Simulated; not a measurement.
In PBE+D3(BJ) (plane waves, PAW), Cr in the bcc (W type) structure (Im-3m) relaxes to a = 2.832 Å.

Electronic character: metallic (no gap). The magnetic state found is antiferromagnetic.

Measured, for comparison: a (Å) 2.877 [static lattice; 0 K; as given in H. Levämäki, M. P. J. Punkkinen, K. Kokko et al., Physical Review B (2014), arXiv:1402.3671] against 2.832. The calculation is for a static lattice.

The cell was relaxed with PBE+D3(BJ) under the symmetry of its start, as lowered by the spin order. The final state is antiferromagnetic, chosen from 4 collinear starts compared on coarse meshes (ties went to the first, and starts can fall back to one state), not a proven ground state. Textbook magnetic order: a spin-density-wave antiferromagnet. The pairwise dispersion correction was not fitted to metals.

Potentials: the later of the program's two PAW sets.
